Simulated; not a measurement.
# NS (doublet): inputs that go wrong at distance N1–S2 = 1.831 Å

2 inputs are run for NS (doublet) as typed; the log has to tell whether the result can be used and what must change.

The runs use an electronic-structure code, Gaussian basis; the settings change from run to run.

**1. The system**

The geometry derives from a PBE0/def2-TZVP stationary point (not a proven minimum). One bond is set to the value named and the two fragments are kept rigid.

2 atoms, charge 0, spin multiplicity 2.

Atoms are counted from 1 here; the program's logs count them from 0.

Bond lengths: N1–S2 1.831 Å.

**2. Input 1**

in.yaml reads:

```yaml
crystal:
  periodic: [false, false, false]
  atoms:
    - {symbol: N, position_ang: [0.000000, 0.000000, 0.000000]}
    - {symbol: S, position_ang: [0.000000, 0.000000, 1.831000]}
basis:
  gaussian: {orbitals: def2-SVP}
magnetization: {spin_polarized: false, initial_magnetization: 1}
correlation: {method: sc_nevpt2, electrons: outside_noble_gas, active_space: {window: {electrons: 3, orbitals: 3}, states: [{multiplicity: 2, irrep: T2g, weights: [1]}]}}
```

Launch:

```console
dft run in.yaml --threads 1 --pin off --events-out ev --progress --plain --max-ram 2393MiB
```

The log of the run:

```text
Functional definition: HF
  name "HF"
  cite "Fock, Z. Phys. 61, 126 (1930) doi:10.1007/BF01340294"
  parent pbe
  exchange = exact_x
  correlation = 0
519 factors; integrals over basis functions are off by at most 1.3e-7 eV
mean field evaluation 1: about -12288.7230 eV, gradient 1.0e1 eV
mean field evaluation 2: about -12288.7546 eV, gradient 1.1e1 eV
mean field evaluation 4: about -12289.3787 eV, gradient 2.8e0 eV
mean field evaluation 8: about -12289.7391 eV, gradient 5.7e-1 eV
mean field evaluation 16: about -12289.7457 eV, gradient 1.2e-5 eV
mean field evaluation 32: about -12286.2665 eV, gradient 4.5e-5 eV
mean field evaluation 64: about -12287.8290 eV, gradient 9.7e-6 eV
mean field evaluation 96: about -12289.7180 eV, gradient 2.5e0 eV
mean field -12289.74568175 eV, -451.6398235153 hartree, gradient 1.8e-6 eV, S^2 0.750000; 7 other end points of the search recorded, 0 dependent functions left out
reference -12289.74568175 eV, -451.6398235153 hartree; 12, 11 occupied and 20, 21 virtual orbitals, 519 factors
Error: the irrep T2g is not accepted for these orbitals, which take A1, B1, B2, A2, or 1 to 4
```

It took 0.27 s on 1 thread of AMD EPYC 9R45, shared host.

What is wrong: The run stopped with an error. The symmetry label isn't in the molecule's group. Cure: name an irrep that the log lists.

**3. Input 2**

in.yaml reads:

```yaml
crystal:
  periodic: [false, false, false]
  atoms:
    - {symbol: N, position_ang: [0.000000, 0.000000, 0.000000]}
    - {symbol: S, position_ang: [0.000000, 0.000000, 1.831000]}
basis:
  gaussian: {orbitals: 6-31G}
magnetization: {spin_polarized: false, initial_magnetization: 1}
correlation: {method: fic_mrcisd_q, electrons: valence, active_space: {window: {electrons: 3, orbitals: 3}, states: [{multiplicity: 2, irrep: T2g, weights: [1]}]}}
```

Same command.

The log of the run:

```text
Functional definition: HF
  name "HF"
  cite "Fock, Z. Phys. 61, 126 (1930) doi:10.1007/BF01340294"
  parent pbe
  exchange = exact_x
  correlation = 0
458 factors; integrals over basis functions are off by at most 4.0e-8 eV
mean field evaluation 1: about -12292.2494 eV, gradient 6.9e0 eV
mean field evaluation 2: about -12292.3290 eV, gradient 7.0e0 eV
mean field evaluation 4: about -12292.8049 eV, gradient 2.6e0 eV
mean field evaluation 8: about -12293.1324 eV, gradient 3.1e-1 eV
mean field evaluation 16: about -12277.4160 eV, gradient 3.4e1 eV
mean field evaluation 32: about -12292.3955 eV, gradient 1.2e1 eV
mean field evaluation 64: about -12291.4326 eV, gradient 1.5e0 eV
mean field evaluation 96: about -12279.5672 eV, gradient 2.2e1 eV
mean field -12293.13663583 eV, -451.7644387796 hartree, gradient 2.7e-6 eV, S^2 0.750000; 6 other end points of the search recorded, 0 dependent functions left out
reference -12293.13663583 eV, -451.7644387796 hartree; 12, 11 occupied and 10, 11 virtual orbitals, 458 factors
Error: the irrep T2g is not accepted for these orbitals, which take A1, B1, B2, A2, or 1 to 4
```

Wall time 0.18 s (1 thread of AMD EPYC 9R45, shared host).

Diagnosis: The run stopped with an error. The symmetry label isn't in the molecule's group. Cure: name an irrep that the log lists.

**4. Summary**

```
input                 level                ended                                             cause    time
    1  NEVPT2(3,3)/def2-SVP  stopped by an error  the symmetry label isn't in the molecule's group  0.27 s
    2   MRCISD+Q(3,3)/6-31G  stopped by an error  the symmetry label isn't in the molecule's group  0.18 s
```

2 stopped by an error.
